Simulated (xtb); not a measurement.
xtb input (GFN2-xTB):

```bash
xtb mol.xyz --gfn 2 --sp --chrg 1 --uhf 0
```
mol.xyz:
```
10

O      0.44187469     1.33485861     0.12974526
C     -0.05433681     0.28429606     0.03240259
N      1.01706973    -0.94595571    -0.13354246
C     -1.45221658    -0.19963021     0.02418072
H      0.82672373    -1.72574334     0.50046318
H     -2.11892134     0.65910120     0.05169695
H     -1.64770358    -0.79921607    -0.86796571
H     -1.63131075    -0.83031322     0.89974415
H      1.94584384    -0.56465997     0.06579244
H      1.01020268    -1.30434259    -1.09239559
```

Output:

```
-----------------------------------------------------------
     |                   =====================                   |
     |                           x T B                           |
     |                   =====================                   |
     |                         S. Grimme                         |
     |          Mulliken Center for Theoretical Chemistry        |
     |                    University of Bonn                     |
      -----------------------------------------------------------

   xtb is free software: you can redistribute it and/or modify it under
   the terms of the GNU Lesser General Public License as published by
   the Free Software Foundation, either version 3 of the License, or
   (at your option) any later version.

   xtb is distributed in the hope that it will be useful,
   but WITHOUT ANY WARRANTY; without even the implied warranty of
   MERCHANTABILITY or FITNESS FOR A PARTICULAR PURPOSE.  See the
   GNU Lesser General Public License for more details.

   Cite this work as:
   * C. Bannwarth, E. Caldeweyher, S. Ehlert, A. Hansen, P. Pracht,
     J. Seibert, S. Spicher, S. Grimme, WIREs Comput. Mol. Sci., 2020, 11,
     e01493. DOI: 10.1002/wcms.1493

   for GFN2-xTB:
   * C. Bannwarth, S. Ehlert and S. Grimme., J. Chem. Theory Comput., 2019,
     15, 1652-1671. DOI: 10.1021/acs.jctc.8b01176
   for GFN1-xTB:
   * S. Grimme, C. Bannwarth, P. Shushkov, J. Chem. Theory Comput., 2017,
     13, 1989-2009. DOI: 10.1021/acs.jctc.7b00118
   for GFN0-xTB:
   * P. Pracht, E. Caldeweyher, S. Ehlert, S. Grimme, ChemRxiv, 2019, preprint.
     DOI: 10.26434/chemrxiv.8326202.v1
   for GFN-FF:
   * S. Spicher and S. Grimme, Angew. Chem. Int. Ed., 2020, 59, 15665-15673.
     DOI: 10.1002/anie.202004239

   for ALPB and GBSA implicit solvation:
   * S. Ehlert, M. Stahn, S. Spicher, S. Grimme, J. Chem. Theory Comput.,
     2021, 17, 4250-4261. DOI: 10.1021/acs.jctc.1c00471

   for ddCOSMO and CPCM-X implicit solvation:
   * M. Stahn, S. Ehlert, S. Grimme, J. Phys. Chem. A,
     2023, XX, XXXX-XXXX. DOI: 10.1021/acs.jpca.3c04382

   for DFT-D4:
   * E. Caldeweyher, C. Bannwarth and S. Grimme, J. Chem. Phys., 2017,
     147, 034112. DOI: 10.1063/1.4993215
   * E. Caldeweyher, S. Ehlert, A. Hansen, H. Neugebauer, S. Spicher,
     C. Bannwarth and S. Grimme, J. Chem. Phys., 2019, 150, 154122.
     DOI: 10.1063/1.5090222
   * E. Caldeweyher, J.-M. Mewes, S. Ehlert and S. Grimme, Phys. Chem. Chem. Phys.
     2020, 22, 8499-8512. DOI: 10.1039/D0CP00502A

   for sTDA-xTB:
   * S. Grimme and C. Bannwarth, J. Chem. Phys., 2016, 145, 054103.
     DOI: 10.1063/1.4959605

   in the mass-spec context:
   * V. Asgeirsson, C. Bauer and S. Grimme, Chem. Sci., 2017, 8, 4879.
[...]

         :::::::::::::::::::::::::::::::::::::::::::::::::::::
         ::                     SUMMARY                     ::
         :::::::::::::::::::::::::::::::::::::::::::::::::::::
         :: total energy             -13.859931508781 Eh    ::
         :: gradient norm              0.021262674130 Eh/a0 ::
         :: HOMO-LUMO gap              5.039251286490 eV    ::
         ::.................................................::
         :: SCC energy               -14.034172115578 Eh    ::
         :: -> isotropic ES            0.131033600911 Eh    ::
         :: -> anisotropic ES         -0.011157932970 Eh    ::
         :: -> anisotropic XC          0.007440993315 Eh    ::
         :: -> dispersion             -0.003167162956 Eh    ::
         :: repulsion energy           0.174240606797 Eh    ::
         :: add. restraining           0.000000000000 Eh    ::
         :: total charge               1.000000000000 e     ::
         :::::::::::::::::::::::::::::::::::::::::::::::::::::

           -------------------------------------------------
          |                Property Printout                |
           -------------------------------------------------

    * Orbital Energies and Occupations

         #    Occupation            Energy/Eh            Energy/eV
      -------------------------------------------------------------
         1        2.0000           -0.9606215             -26.1398
         2        2.0000           -0.9029596             -24.5708
         3        2.0000           -0.8635435             -23.4982
         4        2.0000           -0.8342641             -22.7015
         5        2.0000           -0.8126117             -22.1123
         6        2.0000           -0.7961794             -21.6651
         7        2.0000           -0.7774745             -21.1562
         8        2.0000           -0.7671453             -20.8751
         9        2.0000           -0.7279686             -19.8090
        10        2.0000           -0.6809533             -18.5297
        11        2.0000           -0.6755668             -18.3831
        12        2.0000           -0.6601404             -17.9633 (HOMO)
        13                         -0.4749513             -12.9241 (LUMO)
Note: The following floating-point exceptions are signalling: IEEE_UNDERFLOW_FLAG IEEE_DENORMAL
normal termination of xtb
        14                         -0.3485800              -9.4853
        15                         -0.2028604              -5.5201
        16                         -0.0789964              -2.1496
        17                         -0.0750232              -2.0415
        18                         -0.0554906              -1.5100
        19                         -0.0210519              -0.5729
        20                          0.0143083               0.3893
        21                          0.0468499               1.2748
        22                          0.5404507              14.7064
      -------------------------------------------------------------
                  HL-Gap            0.1851891 Eh            5.0393 eV
             Fermi-level           -0.5675459 Eh          -15.4437 eV

     #   Z          covCN         q      C6AA      α(0)
     1   8 O        0.856    -0.175    17.662     5.635
     2   6 C        2.701     0.301    21.891     7.658
     3   7 N        3.446    -0.211    25.583     7.512
     4   6 C        3.752    -0.170    23.872     6.968
     5   1 H        0.859     0.273     0.800     1.401
     6   1 H        0.925     0.150     1.393     1.846
     7   1 H        0.924     0.136     1.491     1.909
     8   1 H        0.924     0.142     1.450     1.883
     9   1 H        0.859     0.281     0.773     1.378
    10   1 H        0.859     0.274     0.796     1.397

 Mol. C6AA /au·bohr⁶  :        626.597103
 Mol. C8AA /au·bohr⁸  :      13362.963224
 Mol. α(0) /au        :         37.586966

Wiberg/Mayer (AO) data.
largest (>0.10) Wiberg bond orders for each atom

 ---------------------------------------------------------------------------
     #   Z sym  total        # sym  WBO       # sym  WBO       # sym  WBO
 ---------------------------------------------------------------------------
     1   8 O    2.332 --     2 C    2.059     3 N    0.125
     2   6 C    3.894 --     1 O    2.059     4 C    1.065     3 N    0.717
     3   7 N    3.615 --     5 H    0.912     9 H    0.910    10 H    0.909
                             2 C    0.717     1 O    0.125
     4   6 C    3.962 --     2 C    1.065     6 H    0.947     7 H    0.932
                             8 H    0.922
     5   1 H    0.926 --     3 N    0.912
     6   1 H    0.978 --     4 C    0.947
     7   1 H    0.982 --     4 C    0.932
     8   1 H    0.980 --     4 C    0.922
     9   1 H    0.921 --     3 N    0.910
    10   1 H    0.925 --     3 N    0.909
 ---------------------------------------------------------------------------

Topologies differ in total number of bonds
Writing topology from bond orders to xtbtopo.mol

molecular dipole:
                 x           y           z       tot (Debye)
 q only:        0.407      -1.944      -0.220
   full:        0.561      -2.238      -0.259       5.900
molecular quadrupole (traceless):
                xx          xy          yy          xz          yz          zz
 q only:        5.236      -4.561      -1.206      -0.854       0.455      -4.031
  q+dip:        5.108      -5.283      -1.489      -0.951       0.418      -3.619
   full:        4.880      -5.587      -1.964      -0.957       0.298      -2.915

           -------------------------------------------------
          | TOTAL ENERGY              -13.859931508781 Eh   |
          | GRADIENT NORM               0.021262674130 Eh/α |
          | HOMO-LUMO GAP               5.039251286490 eV   |
           -------------------------------------------------

------------------------------------------------------------------------
------------------------------------------------------------------------
 total:
 SCF:
```
